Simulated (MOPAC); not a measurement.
Job for MOPAC: PM7 on CH4 (SMILES C), a point of a bond scan (R = 2.941 Å).

```
PM7 1SCF PRECISE CHARGE=0 THREADS=1
CH4

C      0.00000000 1     0.00000000 1     0.00000000 1
H     -1.91706110 1    -0.73821696 1    -2.10435999 1
H      0.12630460 1     1.08176828 1     0.01282702 1
H     -0.37572555 1    -0.33314761 1     0.96653142 1
H      0.95944358 1    -0.47520698 1    -0.19996584 1
```

Program output:

```
*******************************************************************************
 **                                                                           **
 **                              MOPAC v23.2.5                                **
 **                                                                           **
 *******************************************************************************
 ** MOPAC's Digital Object Identifier: https://doi.org/10.5281/zenodo.6511958 **
 **                                                                           **
 ** Please cite the open-source release paper for use of this MOPAC version:  **
 ** J. E. Moussa and J. J. P. Stewart (2026)                                  **
 ** MOPAC: An open-source semiempirical molecular orbital program             **
 ** J. Open Source Softw., 11(119), 8025, https://doi.org/10.21105/joss.08025 **
 *******************************************************************************

                              PM7 CALCULATION RESULTS

 *******************************************************************************
 *  PM7        - The PM7 Hamiltonian to be used
 *
 *
 *
 *                 CHARGE ON SYSTEM = 0
 *
 *
 *
 *  PRECISE    - TIGHTER CRITERIA TO BE USED
 *  1SCF       - DO 1 SCF AND THEN STOP
 *  THREADS=1  - MULTI-THREADING NOT USED
 *  T=         - A TIME OF 172800.0 SECONDS REQUESTED
 *  DUMP=N     - RESTART FILE WRITTEN EVERY 7200.0 SECONDS REQUESTED
 *******************************************************************************
PM7 1SCF PRECISE CHARGE=0 THREADS=1
 CH4

   ATOM   CHEMICAL          X               Y               Z
  NUMBER   SYMBOL      (ANGSTROMS)     (ANGSTROMS)     (ANGSTROMS)

     1       C          0.00000000  *   0.00000000  *   0.00000000  *
     2       H         -1.91706110  *  -0.73821696  *  -2.10435999  *
     3       H          0.12630460  *   1.08176828  *   0.01282702  *
     4       H         -0.37572555  *  -0.33314761  *   0.96653142  *
     5       H          0.95944358  *  -0.47520698  *  -0.19996584  *



          CARTESIAN COORDINATES

    NO.       ATOM           X           Y           Z

     1         C          0.0000      0.0000      0.0000
     2         H         -1.9171     -0.7382     -2.1044
     3         H          0.1263      1.0818      0.0128
     4         H         -0.3757     -0.3331      0.9665
     5         H          0.9594     -0.4752     -0.2000

 General Reference for PM7:
 "Optimization of Parameters for Semiempirical Methods VI: More Modifications to the
 NDDO Approximations and Re-optimization of Parameters", J. J. P. Stewart, J. Mol. Mod., 1:32, 19 (2013)
 https://link.springer.com/article/10.1007/s00894-012-1667-x

           Empirical Formula: C H4  =     5 atoms



      MOLECULAR POINT GROUP   :   C3v


      RHF CALCULATION, NO. OF DOUBLY OCCUPIED LEVELS = 4


 -------------------------------------------------------------------------------
 PM7 1SCF PRECISE CHARGE=0 THREADS=1
 CH4



     1SCF WAS SPECIFIED, SO BFGS WAS NOT USED
     SCF FIELD WAS ACHIEVED


                              PM7 CALCULATION
                                                       MOPAC v23.2.5 Linux




          FINAL HEAT OF FORMATION =        165.06061 KCAL/MOL =     690.61360 KJ/MOL


          COSMO AREA              =         68.86 SQUARE ANGSTROMS
          COSMO VOLUME            =         46.32 CUBIC ANGSTROMS

          IONIZATION POTENTIAL    =          7.293950 EV
          HOMO LUMO ENERGIES (EV) =         -7.294 -1.734
          NO. OF FILLED LEVELS    =          4
          MOLECULAR WEIGHT        =         16.0426         POINT GROUP:  C3v

          MOLECULAR DIMENSIONS (Angstroms)

            Atom       Atom       Distance
            H     4    H     2     3.45979
            H     3    H     5     1.77864
            H     3    H     2     1.47094


          SCF CALCULATIONS        =          1





   ATOM   CHEMICAL          X               Y               Z
  NUMBER   SYMBOL      (ANGSTROMS)     (ANGSTROMS)     (ANGSTROMS)

     1       C          0.00000000  *   0.00000000  *   0.00000000  *
     2       H         -1.91706110  *  -0.73821696  *  -2.10435999  *
     3       H          0.12630460  *   1.08176828  *   0.01282702  *
     4       H         -0.37572555  *  -0.33314761  *   0.96653142  *
     5       H          0.95944358  *  -0.47520698  *  -0.19996584  *

                             CARTESIAN COORDINATES

   1    C        0.000000000     0.000000000     0.000000000
   2    H       -1.917061100    -0.738216960    -2.104359990
   3    H        0.126304600     1.081768280     0.012827020
   4    H       -0.375725550    -0.333147610     0.966531420
   5    H        0.959443580    -0.475206980    -0.199965840


           Empirical Formula: C H4  =     5 atoms



      MOLECULAR POINT GROUP   :   C3v


                  EIGENVALUES
 -22.56438 -13.02860 -13.02860  -7.29395  -1.73444   6.52922   6.52922   7.47458


              NET ATOMIC CHARGES AND DIPOLE CONTRIBUTIONS

  ATOM NO.   TYPE          CHARGE      No. of ELECS.   s-Pop       p-Pop
    1          C          -0.517174        4.5172     1.15195     3.36523
    2          H           0.159660        0.8403     0.84034
    3          H           0.119171        0.8808     0.88083
    4          H           0.119171        0.8808     0.88083
    5          H           0.119171        0.8808     0.88083
 DIPOLE           X         Y         Z       TOTAL
 POINT-CHG.    -1.064    -0.410    -1.168     1.632
 HYBRID         0.274     0.106     0.301     0.421
 SUM           -0.790    -0.304    -0.867     1.211


          ATOMIC ORBITAL ELECTRON POPULATIONS

     Atom    s        px        py        pz
    1  C   1.15195   1.11735   1.13469   1.11318
    2  H   0.84034
    3  H   0.88083
    4  H   0.88083
    5  H   0.88083

 **********************
 *                    *
 * JOB ENDED NORMALLY *
 *                    *
 **********************




 == MOPAC DONE ==
```

The run finished.

Cost: very roughly 0.020 core-seconds.
